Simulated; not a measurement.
Rock-salt NaBr, treated with B3LYP (VWN-RPA form) (PAW).

Settings: plane-wave cutoff 460 eV, 8×8×8 k mesh, Fermi–Dirac smearing 0.01 eV, scalar-relativistic PAW data made under PBE.

The direct gap at Γ against volume; x = 100 ln(V/27.616 Å³). One gap is withheld.

```
V (Å³/atom)      x  gap (eV)
-----------  -----  --------
26.162       -5.41     5.762
27.075       -1.98     5.646
27.616        0.00     5.582
28.464        3.02     5.488
29.158        5.43         ?
```

Q: Fit a straight line to the rows shown, give the volume deformation potential and predict the withheld gap.

A: Means of the 4 rows: x̄ = -1.093, ȳ = 5.6195 eV. Σ(x − x̄)(y − ȳ) = -1.2205 and Σ(x − x̄)² = 37.535, so the slope is -0.0325 eV per unit of x, and dE_g/d ln V = -3.2 eV. At x = 5.43: 5.6195 + (-0.0325) × (5.43 − (-1.093)) = 5.408 eV. The run gives 5.416 eV, 0.008 eV above the line, as the curve bends the same way over all rows.

Measured, for comparison: band gap 7.1 eV (temperature not stated, no zero-point or thermal correction; as tabulated in Aguado et al. (1998), arXiv:cond-mat/9809176).

Spin–orbit coupling is not included.
